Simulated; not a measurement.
Results of r²SCANh (PAW) for 1T (CdI2-type) HfS2.

Settings: plane-wave cutoff 520 eV, 9×9×4 k mesh (along the axes of the cell as run), Fermi–Dirac smearing 0.01 eV, scalar-relativistic PAW data made under PBE.

Cell (relaxed at this level):

```
CELL_PARAMETERS angstrom
      1.82416    -3.15954     0.00000
      1.82416     3.15954     0.00000
      0.00000     0.00000     6.13988
ATOMIC_POSITIONS crystal
  Hf 0.00000 0.00000 0.00000
  S  0.33333 0.66667 0.23285
  S  0.66667 0.33333 0.76715
```

Problem. Predict the band gap, smallest direct gap on the k points sampled and direct gap at Γ.

Solution. 
band gap: 2.13 eV
smallest direct gap on the k points sampled: 2.97 eV
direct gap at Γ: 3.00 eV

Measured, for comparison: band gap 1.8 eV (temperature not stated, not corrected to a static lattice, fundamental, indirect, our sources range from 1.80 to 1.96; as tabulated in Rybak et al. (2022), arXiv:2210.12074).

Note: the cell comes from a level without a dispersion term, which matters for the spacing of layers, chains or molecules; the cell has widely spaced layers and the level no dispersion term, so their spacing and the moduli can rest on weak binding.

Spin–orbit coupling is not included.

Computed values are for the static lattice.

Computing time: very roughly 70 core-minutes.
